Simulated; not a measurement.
With the unnamed program at the PBEsol level (PAW), Al in the fcc (Cu type) structure (Fm-3m) relaxes to a = 4.014 Å. Al has 12 nearest neighbours from 2.84 Å (cuboctahedral).

Electronic character: metallic (no gap).

An equation-of-state fit gives a bulk modulus of 82.4 GPa. The relaxed-ion elastic constants in GPa are C11 = 119, C12 = 64.1, C44 = 36.6. The elastic constants imply a Debye temperature near 453 K.

Measured, for comparison: a (Å) 4.018 [static lattice; 0 K; as given in Daniel Mejia-Rodriguez, S. B. Trickey, Physical review. B. (2018), arXiv:1807.09216] against 4.014; B₀ (GPa) 80.8 [static lattice; 0 K; as given in H. Levämäki, M. P. J. Punkkinen, K. Kokko et al., Physical Review B (2014), arXiv:1402.3671] against 82.4; C11 (GPa) 114 [0 K or low temperature; 0 K; as given in Changle Li, Song Lu, Levente Vitos, Scripta Materialia (2021), arXiv:2102.01972] against 119. The calculation is for a static lattice.

The cell was relaxed with PBEsol under the symmetry of its start. As this level gives no gap, shear constants depend on the k-mesh and smearing (Fermi–Dirac, 0.1 eV here).

Potentials: the later of the program's two PAW sets.
